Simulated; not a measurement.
According to the unnamed program at the PBEsol level (PAW), InSb in the zinc blende structure (F-43m) relaxes to a = 6.519 Å. In has 4 nearest neighbours from 2.82 Å (tetrahedral); Sb has 4 nearest neighbours from 2.82 Å (tetrahedral). Against the elements it lies at -0.077 eV/atom, with no fitted shifts.

Electronic character: no gap, with almost no states at the Fermi level (zero-gap or semimetallic). The screened hybrid HSE06 puts the gap at 0.37 eV (a hybrid on a coarse mesh can open a false gap in a semimetal). Gap from PBEsol with spin–orbit coupling: none (metallic).

An equation-of-state fit gives a bulk modulus of 42.7 GPa. The relaxed-ion elastic constants in GPa are C11 = 61.1, C12 = 33.5, C44 = 27.2. The elastic constants imply a Debye temperature near 195 K. The highest mode at Γ lies at 173 cm^-1.

Measured, for comparison: gap (eV) 0.26 [E0, Γ; static lattice; as given in arXiv:2302.06325] against 0.00 (0.00 with spin–orbit coupling); a (Å) 6.468 [static lattice; 0 K; as given in Daniel Mejia-Rodriguez, S. B. Trickey, Physical review. B. (2018), arXiv:1807.09216] against 6.519; B₀ (GPa) 46.1 [static lattice; 0 K; as given in Daniel Mejia-Rodriguez, S. B. Trickey, Physical review. B. (2018), arXiv:1807.09216] against 42.7. The calculation is for a static lattice.

Symmetry was held in the PBEsol relaxation. As this level gives no gap, shear constants depend on the k-mesh and smearing (Fermi–Dirac, 0.1 eV here). As this level gives no gap, phonon frequencies hold no LO–TO term and depend on the k-mesh and smearing (Fermi–Dirac, 0.1 eV here). The references are the lowest solids computed at this level, not always the standard phases. Scalar-relativistic: spin–orbit coupling is off unless named, which matters more the heavier the elements.

Potentials: the earlier of the program's two PAW sets. The files were generated under PBE; for other functionals the program regenerates the frozen cores, and for LDA and PBEsol the local potential too.
